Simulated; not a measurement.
# C₂H₇Al: one molecule under many settings, part 2 of 2

Gaussian basis; the settings change from run to run. The steps go on from the part before.

### 7 B3LYP/cc-pVTZ-DK

Contents of in.yaml:

```yaml
crystal:
  periodic: [false, false, false]
  atoms:
    - {symbol: C, position_ang: [-0.939219, 0.315047, -0.881134]}
    - {symbol: C, position_ang: [-0.218483, -0.592528, 0.114157]}
    - {symbol: Al, position_ang: [1.379366, 0.134923, 0.981727]}
    - {symbol: H, position_ang: [-1.818682, -0.166814, -1.319127]}
    - {symbol: H, position_ang: [-0.285543, 0.607107, -1.707450]}
    - {symbol: H, position_ang: [-1.279366, 1.241203, -0.409981]}
    - {symbol: H, position_ang: [0.075942, -1.534228, -0.370351]}
    - {symbol: H, position_ang: [-0.905844, -0.910130, 0.910723]}
    - {symbol: H, position_ang: [2.176552, -0.747570, 2.039490]}
    - {symbol: H, position_ang: [1.898279, 1.601791, 0.644746]}
basis:
  gaussian: {orbitals: cc-pVTZ-DK}
hamiltonian: {xc: {name: B3LYP}}
output: {forces: true}
```

Launch:

```console
$ dft run in.yaml --threads 2 --pin off --events-out ev --progress --plain --max-ram 32768MiB --backend cpu
```

Standard output, cut to the lines that bear on the results:

```text
Functional definition: B3LYP
  name "B3LYP"
  cite "Stephens, Devlin, Chabalowski & Frisch, J. Phys. Chem. 98, 11623 (1994) doi:10.1021/j100096a001"
  cite "Becke, Phys. Rev. A 38, 3098 (1988) doi:10.1103/PhysRevA.38.3098"
  cite "Lee, Yang & Parr, Phys. Rev. B 37, 785 (1988) doi:10.1103/PhysRevB.37.785"
  cite "Vosko, Wilk & Nusair, Can. J. Phys. 58, 1200 (1980) doi:10.1139/p80-159"
[...]
1034 factors; their error is unknown
[...]
mean field -8799.36731322 eV, -323.3707843353 hartree, gradient 9.8e-6 eV, S^2 0.000000; 0 other end points of the search recorded, 0 dependent functions left out
[...]
reference -8799.36760357 eV, -323.3707950057 hartree; 16, 16 occupied and 176, 176 virtual orbitals, 1034 factors
Total energy: -8799.36760357 eV, -323.3707950057 hartree
Relativity: scalar
Atom 0 at    -0.939219     0.315047    -0.881134 Å, force    -0.129477     0.139730    -0.166969 eV/Å
Atom 1 at    -0.218483    -0.592528     0.114157 Å, force    -0.002565    -0.221695     0.103803 eV/Å
Atom 2 at     1.379366     0.134923     0.981727 Å, force     0.152421     0.056070     0.089875 eV/Å
Atom 3 at    -1.818682    -0.166814    -1.319127 Å, force     0.036389     0.033101     0.011124 eV/Å
Atom 4 at    -0.285543     0.607107    -1.707450 Å, force    -0.040894    -0.013535     0.032856 eV/Å
Atom 5 at    -1.279366     1.241203    -0.409981 Å, force     0.007454    -0.045033    -0.029869 eV/Å
Atom 6 at     0.075942    -1.534228    -0.370351 Å, force    -0.027502     0.047051     0.021578 eV/Å
Atom 7 at    -0.905844    -0.910130     0.910723 Å, force     0.026771     0.012871    -0.048944 eV/Å
Atom 8 at     2.176552    -0.747570     2.039490 Å, force    -0.016964     0.034675    -0.030962 eV/Å
Atom 9 at     1.898279     1.601791     0.644746 Å, force    -0.005634    -0.043234     0.017509 eV/Å
Dipole moment:    -0.129342    -0.067517    -0.065994 e Å
```

Run time: 4.8 s. Hardware: 2 threads, shared host; peak memory 0.42 GiB.

Largest force 0.253 eV/Å, dipole 0.77 D.

### 8 PBE0/def2-mTZVPP

Options: charge -1, multiplicity 2, restricted open-shell orbitals.

Changes to in.yaml since step 7:

```diff
@@ -14,4 +14,5 @@
 basis:
-  gaussian: {orbitals: cc-pVTZ-DK}
-hamiltonian: {xc: {name: B3LYP}}
-output: {forces: true}
+  gaussian: {orbitals: def2-mTZVPP}
+total_charge: -1
+magnetization: {spin_polarized: false, initial_magnetization: 1}
+hamiltonian: {xc: {name: PBE0}}
```

Same command.

Standard output:

```text
Functional definition: PBE0
  name "PBE0"
  cite "Adamo & Barone, J. Chem. Phys. 110, 6158 (1999) doi:10.1063/1.478522"
  cite "Perdew, Burke & Ernzerhof, Phys. Rev. Lett. 77, 3865 (1996) doi:10.1103/PhysRevLett.77.3865"
  parent pbe
  parameter a = 0.25
  parameter kappa = 0.804
  parameter beta = 0.06672455060314922
  exchange = (1 - a)*pbe_x(kappa = kappa, mu = beta*pi^2/3) + a*exact_x
  correlation = pbe_c(beta = beta)
1025 factors; their error is unknown
mean field evaluation 1: about -8777.1922 eV, gradient 2.8e1 eV
mean field evaluation 2: about -8776.7598 eV, gradient 3.1e1 eV
mean field evaluation 4: about -8779.1035 eV, gradient 4.5e-1 eV
mean field evaluation 8: about -8779.1487 eV, gradient 2.1e-1 eV
mean field evaluation 16: about -8777.2363 eV, gradient 2.8e1 eV
mean field -8779.14877832 eV, -322.6277668823 hartree, gradient 3.4e-5 eV, S^2 0.750000; 0 other end points of the search recorded, 0 dependent functions left out
reference -8779.14881461 eV, -322.6277682161 hartree; 17, 16 occupied and 78, 79 virtual orbitals, 1025 factors
Total energy: -8779.14881461 eV, -322.6277682161 hartree
```

Wall time 2.5 s (2 threads, shared host).

### 9 CCSD(T)/def2-TZVPD

Options: charge +1, multiplicity 2, restricted open-shell orbitals, correlated electrons set to outside_noble_gas.

Changes to in.yaml since step 8:

```diff
@@ -14,5 +14,6 @@
 basis:
-  gaussian: {orbitals: def2-mTZVPP}
-total_charge: -1
+  gaussian: {orbitals: def2-TZVPD}
+total_charge: 1
 magnetization: {spin_polarized: false, initial_magnetization: 1}
-hamiltonian: {xc: {name: PBE0}}
+hamiltonian: {xc: {name: HF}}
+correlation: {method: ccsd_t, electrons: outside_noble_gas}
```

Launch:

```console
$ dft run in.yaml --threads 2 --pin off --events-out ev --progress --plain --max-ram 32768MiB --backend cuda --devices 0, --max-vram 18GiB
```

Standard output, cut to the lines that bear on the results:

```text
Functional definition: HF
  name "HF"
  cite "Fock, Z. Phys. 61, 126 (1930) doi:10.1007/BF01340294"
  parent pbe
[...]
1269 factors; integrals over basis functions are off by at most 7.5e-4 eV
[...]
mean field -8746.05266974 eV, -321.4115073256 hartree, gradient 3.5e-6 eV, S^2 0.750000; 5 other end points of the search recorded, 0 dependent functions left out
[...]
determinant -8746.05266974 eV, -321.4115073256 hartree, with singles and doubles -8758.29381167 eV, -321.8613609940 hartree
determinant -8742.99808116 eV, -321.2992532656 hartree, with singles and doubles -8755.68780868 eV, -321.7655921506 hartree
7 core orbitals not correlated: weight in the atoms' cores, before any rotation towards them, 1.000 or more for the frozen orbitals, at most 0.000 for the correlated occupied ones
reference -8746.05266974 eV, -321.4115073256 hartree; 9, 8 occupied and 164, 165 virtual orbitals, 1269 factors
second order -10.63433133 eV of doubles, -0.06471197 eV of singles
cycle   1  -12.06970448 eV  change   -7.8e-1 eV  update   2.6e-2
[...]
cycle  13  -12.10326409 eV  change   -4.6e-6 eV  update   1.5e-5
perturbative correction -0.41139227 eV, -0.0151183871 hartree
Total energy: -8758.56732610 eV, -321.8714124642 hartree
```

Wall time 7.5 s (1 × H100 (card shared with other runs) with 2 threads, shared host); peak host memory 0.98 GiB.

T1 0.026.

### 10 r2SCAN/def2-mTZVP

This run has atoms shaken by 0.15 Å.

Contents of in.yaml:

```yaml
crystal:
  periodic: [false, false, false]
  atoms:
    - {symbol: C, position_ang: [-0.822344, 0.398994, -1.196105]}
    - {symbol: C, position_ang: [-0.220686, -0.612239, 0.123814]}
    - {symbol: Al, position_ang: [1.358124, 0.124972, 0.862010]}
    - {symbol: H, position_ang: [-1.758291, -0.143765, -1.339471]}
    - {symbol: H, position_ang: [-0.357642, 0.652428, -1.920059]}
    - {symbol: H, position_ang: [-1.239705, 1.272494, -0.520916]}
    - {symbol: H, position_ang: [0.026556, -1.468821, -0.351308]}
    - {symbol: H, position_ang: [-1.008288, -0.895667, 0.752475]}
    - {symbol: H, position_ang: [2.307321, -0.637931, 2.149019]}
    - {symbol: H, position_ang: [2.006243, 1.499021, 0.780212]}
basis:
  gaussian: {orbitals: def2-mTZVP}
hamiltonian: {xc: {name: r2SCAN}}
output: {forces: true}
```

Launch:

```console
$ dft run in.yaml --threads 2 --pin off --events-out ev --progress --plain --max-ram 32768MiB --backend cpu
```

Standard output, cut to the lines that bear on the results:

```text
Functional definition: r2SCAN
  name "r2SCAN"
  cite "Furness, Kaplan, Ning, Perdew & Sun, J. Phys. Chem. Lett. 11, 8208 (2020) doi:10.1021/acs.jpclett.0c02405"
  cite "Furness, Kaplan, Ning, Perdew & Sun, J. Phys. Chem. Lett. 11, 9248 (2020) doi:10.1021/acs.jpclett.0c03077"
  parent r2scan
[...]
907 factors; their error is unknown
[...]
mean field -8780.41271539 eV, -322.6742157132 hartree, gradient 2.6e-5 eV, S^2 0.000000; 0 other end points of the search recorded, 0 dependent functions left out
[...]
reference -8780.41272912 eV, -322.6742162178 hartree; 16, 16 occupied and 65, 65 virtual orbitals, 907 factors
Total energy: -8780.41272912 eV, -322.6742162178 hartree
Atom 0 at    -0.822344     0.398994    -1.196105 Å, force    -8.120397    -3.295963    14.622445 eV/Å
Atom 1 at    -0.220686    -0.612239     0.123814 Å, force     0.272274     4.034348    -2.709627 eV/Å
Atom 2 at     1.358124     0.124972     0.862010 Å, force     1.337845    -1.054417     2.556616 eV/Å
Atom 3 at    -1.758291    -0.143765    -1.339471 Å, force     0.166457     0.072704    -1.076860 eV/Å
Atom 4 at    -0.357642     0.652428    -1.920059 Å, force     6.458598     2.926625    -9.071483 eV/Å
Atom 5 at    -1.239705     1.272494    -0.520916 Å, force     1.092279    -0.951898    -1.872896 eV/Å
Atom 6 at     0.026556    -1.468821    -0.351308 Å, force     1.005185    -3.209580    -1.605115 eV/Å
Atom 7 at    -1.008288    -0.895667     0.752475 Å, force    -1.447386     0.124609     0.994738 eV/Å
Atom 8 at     2.307321    -0.637931     2.149019 Å, force    -0.916636     0.246265    -1.192836 eV/Å
Atom 9 at     2.006243     1.499021     0.780212 Å, force     0.151782     1.107306    -0.644982 eV/Å
Dipole moment:    -0.307257    -0.080166    -0.351360 e Å
```

Run time: 2.6 s. Hardware: 2 threads, shared host.

Largest force 17.048 eV/Å, dipole 2.27 D.

### 11 The runs in one table

| level | charge | multiplicity | geometry | functions | energy (eV) | time |
| --- | --- | --- | --- | --- | --- | --- |
| RPBE/6-31++G** | 0 | 1 | relaxed | 103 | -8784.896 | 1.6 s |
| wB97X/ANO-RCC-VTZP | 0 | 1 | relaxed, point charge | 192 | -8783.143 | 13 s |
| rPW86-PBE/aug-cc-pVTZ | 0 | 1 | shaken | 303 | -8798.335 | 11 s |
| SVWN5/cc-pVTZ | 0 | 1 | shaken | 192 | -8732.301 | 1.6 s |
| B3LYP/def2-TZVP | 1 | 2 | relaxed | 141 | -8776.857 | 10 s |
| B3LYP/cc-pVTZ-DK | 0 | 1 | relaxed | 192 | -8799.368 | 4.8 s |
| PBE0/def2-mTZVPP | -1 | 2 | relaxed | 95 | -8779.149 | 2.5 s |
| CCSD(T)/def2-TZVPD | 1 | 2 | relaxed | 180 | -8758.567 | 7.5 s |
| r2SCAN/def2-mTZVP | 0 | 1 | shaken | 81 | -8780.413 | 2.6 s |

### 12 Summary of results

What follows sums up all 2 parts.

| quantity | value |
| --- | --- |
| runs | 9 |
| quickest | RPBE/6-31++G**, 1.6 s |
| slowest | wB97X/ANO-RCC-VTZP, 13 s |
| spread of total energies, same state and geometry | 14.5 eV |
| dipole, same state and geometry | 0.77 to 0.79 D |

wB97X/ANO-RCC-VTZP took 8 times as long as RPBE/6-31++G**. The jobs differ in tasks and options as well as level. The totals spread over 14 eV; they can't be compared across methods or bases. Some of these runs are scalar-relativistic and others not, which shifts the totals of all-electron atoms past neon by eV; core potentials, where a basis has them, take the core out of the total altogether. At the PBE0-D4/def2-TZVP geometry and in the same state, runs without warnings or point charges leave forces up to 0.36 eV/Å (RPBE/6-31++G**), against 17.0 eV/Å where the atoms were moved.

Hardware for the timed runs behind this: 2 threads (processor not recorded), plus one NVIDIA H100 GPU for one of the runs. Some GPUs were shared with other jobs. The program was a development build.
